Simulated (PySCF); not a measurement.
**One shape, several levels: C3H4 (allene)**

Wanted: a comparison of 6 runs (B3LYP/def2-TZVP, M06-2X/def2-TZVP, M06-L/def2-TZVP, PBE/def2-TZVP, TPSS/def2-TZVP, CCSD(T)/def2-TZVP) of C3H4 (allene). 

The results are computed with PySCF 2.14.0.

1 further run of the same task is left out (set aside as unsound or not needed).

## 1. The molecule

C3H4: 7 atoms, total charge 0, spin state singlet. SMILES: `C=C=C`. The shape is that of a PBE0-D4/def2-TZVP optimisation.

Bond lengths: C1–C2 1.299 Å, C2–C3 1.299 Å, C1–H4 1.085 Å, C1–H5 1.085 Å, C3–H6 1.085 Å, C3–H7 1.085 Å. Angles: C1–C2–C3 180.0°, C2–C1–H4 121.1°, C2–C1–H5 121.1°, C2–C3–H6 121.1°, C2–C3–H7 121.1°, H4–C1–H5 117.7°, H6–C3–H7 117.7°.

## 2. A single-point energy at B3LYP/def2-TZVP (run 1)

run.py

```python
from pyscf import gto, dft

mol = gto.Mole()
mol.atom = '''
C     -1.971117     0.625348    -1.323734
C      0.000000     0.000000     0.000000
C      1.971098    -0.625348     1.323753
H     -3.674535    -0.515328    -1.293045
H     -1.970247     2.306165    -2.497859
H      3.429532    -1.838439     0.545847
H      2.215269     0.047564     3.245038
'''
mol.unit = 'bohr'
mol.charge = 0
mol.spin = 0
mol.max_memory = 1860
mol.verbose = 3
mol.basis = 'def2-tzvp'
mol.build()

mf = dft.RKS(mol, xc='b3lyp')
mf.grids.level = 5
mf.conv_tol = 1e-10
mf.kernel()
if not mf.converged:
    mf = mf.newton().run(mf.mo_coeff, mf.mo_occ)

etot = mf.e_tot
print('E = %.10f Eh' % etot)
```

Started as:

```sh
$ OMP_NUM_THREADS=1 python run.py
```

The program printed:

```text
converged SCF energy = -116.70830729202
E = -116.7083072920 Eh
```

Run time: 19 s. Hardware: 1 thread of Arm Neoverse V1, shared host; peak memory 0.62 GiB.

## 3. A single-point energy at M06-2X/def2-TZVP (run 2)

run.py

```python
from pyscf import gto, dft

molecule = gto.M(
    atom='''
C   -1.043070   0.330920  -0.700490
C    0.000000   0.000000   0.000000
C    1.043060  -0.330920   0.700500
H   -1.944480  -0.272700  -0.684250
H   -1.042610   1.220370  -1.321810
H    1.814830  -0.972860   0.288850
H    1.172270   0.025170   1.717200
''',
    max_memory=1860,
    verbose=4,
    basis='def2-tzvp',
)

ks = dft.RKS(molecule)
ks.xc = 'm06-2x'
ks.conv_tol = 1e-10
ks.grids.level = 5
ks.kernel()
if not ks.converged:
    ks = ks.newton().run(ks.mo_coeff, ks.mo_occ)

etot = ks.e_tot
print('E = %.10f Eh' % etot)
```

Started as:

```sh
$ OMP_NUM_THREADS=1 python run.py
```

The program printed:

```text
PySCF version 2.14.0

[INPUT] num. atoms = 7
[INPUT] num. electrons = 22
[INPUT] charge = 0
[INPUT] spin (= nelec alpha-beta = 2S) = 0
[INPUT] symmetry False subgroup None
[INPUT] Mole.unit = angstrom
[INPUT] Symbol           X                Y                Z      unit          X                Y                Z       unit  Magmom
[INPUT]  1 C     -1.043070000000   0.330920000000  -0.700490000000 AA   -1.971116628750   0.625348169141  -1.323734252997 Bohr   0.0
[INPUT]  2 C      0.000000000000   0.000000000000   0.000000000000 AA    0.000000000000   0.000000000000   0.000000000000 Bohr   0.0
[INPUT]  3 C      1.043060000000  -0.330920000000   0.700500000000 AA    1.971097731489  -0.625348169141   1.323753150258 Bohr   0.0
[INPUT]  4 H     -1.944480000000  -0.272700000000  -0.684250000000 AA   -3.674534654694  -0.515328314169  -1.293045100734 Bohr   0.0
[INPUT]  5 H     -1.042610000000   1.220370000000  -1.321810000000 AA   -1.970247354733   2.306165070635  -2.497858888711 Bohr   0.0
[INPUT]  6 H      1.814830000000  -0.972860000000   0.288850000000 AA    3.429531662644  -1.838438957544   0.545847391081 Bohr   0.0
[INPUT]  7 H      1.172270000000   0.025170000000   1.717200000000 AA    2.215269244044   0.047564406555   3.245037701103 Bohr   0.0

nuclear repulsion = 59.431134473775
number of shells = 49
number of NR pGTOs = 170
number of NR cGTOs = 117
basis = def2-tzvp
ecp = {}

******** <class 'pyscf.dft.rks.RKS'> ********
method = RKS
initial guess = minao
damping factor = 0
level_shift factor = 0
DIIS = <class 'pyscf.scf.diis.CDIIS'>
diis_start_cycle = 1
diis_space = 8
diis_damp = 0
SCF conv_tol = 1e-10
SCF conv_tol_grad = None
SCF max_cycles = 50
direct_scf = True
direct_scf_tol = 1e-13
XC library pyscf.dft.libxc version 7.0.0
    S. Lehtola, C. Steigemann, M. J.T. Oliveira, and M. A.L. Marques.,  SoftwareX 7, 1–5 (2018)
XC functionals = m06-2x
    Y. Zhao and D. G. Truhlar.,  Theor. Chem. Acc. 120, 215 (2008)
    Y. Zhao and D. G. Truhlar.,  Theor. Chem. Acc. 120, 215 (2008)
radial grids:
    Treutler-Ahlrichs [JCP 102, 346 (1995); DOI:10.1063/1.469408] (M4) radial grids

becke partition: Becke, JCP 88, 2547 (1988); DOI:10.1063/1.454033
pruning grids: <function nwchem_prune>
grids dens level: 5
symmetrized grids: False
atomic radii adjust function: <function treutler_atomic_radii_adjust>
small_rho_cutoff = 0
Set gradient conv threshold to 1e-05
Initial guess from minao.
tot grids = 223096
init E= -117.000162365559
  HOMO = -0.298917533557241  LUMO = -0.0299549845599913  gap/eV = 7.31884
cycle= 1 E= -116.626990064086  delta_E= 0.373  |g|= 0.229  |ddm|= 1.97
  HOMO = -0.301700196105095  LUMO = 0.0644288659626723  gap/eV = 9.96288
cycle= 2 E= -116.637091013519  delta_E= -0.0101  |g|= 0.134  |ddm|= 0.304
  HOMO = -0.33322257080355  LUMO = 0.0413146873603057  gap/eV = 10.19168
cycle= 3 E= -116.641625666706  delta_E= -0.00453  |g|= 0.021  |ddm|= 0.116
  HOMO = -0.329014066752934  LUMO = 0.0456555835576629  gap/eV = 10.19528
cycle= 4 E= -116.641750619668  delta_E= -0.000125  |g|= 0.00216  |ddm|= 0.0214
  HOMO = -0.328731965960521  LUMO = 0.0459417799315933  gap/eV = 10.19539
cycle= 5 E= -116.641751597656  delta_E= -9.78e-07  |g|= 0.00174  |ddm|= 0.0039
  HOMO = -0.328884374711076  LUMO = 0.0458013088287626  gap/eV = 10.19572
cycle= 6 E= -116.641752416581  delta_E= -8.19e-07  |g|= 0.000476  |ddm|= 0.0014
  HOMO = -0.328862546550761  LUMO = 0.0458346436534162  gap/eV = 10.19603
cycle= 7 E= -116.641752475625  delta_E= -5.9e-08  |g|= 8.02e-05  |ddm|= 0.000524
  HOMO = -0.328863404993978  LUMO = 0.0458353858410979  gap/eV = 10.19607
cycle= 8 E= -116.641752477682  delta_E= -2.06e-09  |g|= 7.87e-06  |ddm|= 0.000139
  HOMO = -0.328862758700556  LUMO = 0.0458358663225965  gap/eV = 10.19607
cycle= 9 E= -116.641752477699  delta_E= -1.71e-11  |g|= 5.56e-07  |ddm|= 1.88e-05
  HOMO = -0.328862700824664  LUMO = 0.0458359083844444  gap/eV = 10.19607
Extra cycle  E= -116.641752477699  delta_E= 3.98e-13  |g|= 4.3e-07  |ddm|= 1.47e-06
converged SCF energy = -116.641752477699
E = -116.6417524777 Eh
```

It took 42 s on 1 thread of Arm Neoverse V1, shared host; peak memory 0.68 GiB.

Runs 3 to 5 aren't shown in full; the table further down has their settings and results.

## 4. A single-point energy at CCSD(T)/def2-TZVP (run 6)

run.py

```python
from pyscf import gto, scf, cc

molecule = gto.Mole()
molecule.atom = [
    ('C', (-1.043070, 0.330920, -0.700490)),
    ('C', (-0.000000, -0.000000, 0.000000)),
    ('C', (1.043060, -0.330920, 0.700500)),
    ('H', (-1.944480, -0.272700, -0.684250)),
    ('H', (-1.042610, 1.220370, -1.321810)),
    ('H', (1.814830, -0.972860, 0.288850)),
    ('H', (1.172270, 0.025170, 1.717200)),
]
molecule.charge = 0
molecule.basis = 'def2-tzvp'
molecule.verbose = 3
molecule.max_memory = 1860
molecule.build()

calc0 = scf.RHF(molecule)
calc0.conv_tol = 1e-10
calc0.kernel()
if not calc0.converged:
    calc0 = calc0.newton().run(calc0.mo_coeff, calc0.mo_occ)

mycc = cc.CCSD(calc0, frozen=3)
mycc.kernel()
e_t = mycc.ccsd_t()
e_final = mycc.e_tot + e_t
print(f'total energy: {e_final:.8f} hartree')
```

Started as:

```sh
$ OMP_NUM_THREADS=1 python run.py
```

The program printed:

```text
converged SCF energy = -115.908215166304
E(CCSD) = -116.4015609184564  E_corr = -0.4933457521525996
CCSD(T) correction = -0.0232530342752496
total energy: -116.42481395 hartree
```

It took 74 s on 1 thread of Arm Neoverse V1, shared host; peak memory 1.7 GiB.

## 5. Overview of the runs

| run | level | integration grid | frozen core orbitals | energy (Eh) | dipole moment (D) of the reference | HOMO energy (eV) | LUMO energy (eV) | wall time |
| --- | --- | --- | --- | --- | --- | --- | --- | --- |
| 1 | B3LYP/def2-TZVP | 5 | – | -116.708307 | 0.00 | -7.50 | 0.07 | 19 s |
| 2 | M06-2X/def2-TZVP | 5 | – | -116.641752 | 0.00 | -8.95 | 1.25 | 42 s |
| 3 | M06-L/def2-TZVP | 5 | – | -116.682725 | 0.00 | -6.66 | -0.39 | 42 s |
| 4 | PBE/def2-TZVP | 5 | – | -116.539037 | 0.00 | -6.55 | -0.70 | 17 s |
| 5 | TPSS/def2-TZVP | 5 | – | -116.724159 | 0.00 | -6.58 | -0.49 | 42 s |
| 6 | CCSD(T)/def2-TZVP | – | 3 | -116.424814 | 0.00 | -10.33 | 4.11 | 74 s |

## 6. Results

| quantity | value |
| --- | --- |
| run 6: total energy | -116.42481 Eh |
| run 6: dipole moment (Hartree–Fock density) | 0.00 D |
| run 6: HOMO energy (Hartree–Fock orbitals) | -10.33 eV |
| run 6: LUMO energy (Hartree–Fock orbitals) | 4.11 eV |
| run 6: HOMO–LUMO gap (Hartree–Fock orbitals) | 14.43 eV |
| run 6: correlation energy (3 core orbitals frozen) | -516.6 mEh |
| run 6: (T) correction | -23.25 mEh |
| run 6: T1 diagnostic | 0.012 |

In words: Over runs 1, 2, 3, 4, 5 the HOMO–LUMO gap runs from 5.85 eV (PBE/def2-TZVP) to 10.20 eV (M06-2X/def2-TZVP). Totals of different functionals can't be ranked against each other. All runs together took 3.9 min, the longest 74 s.
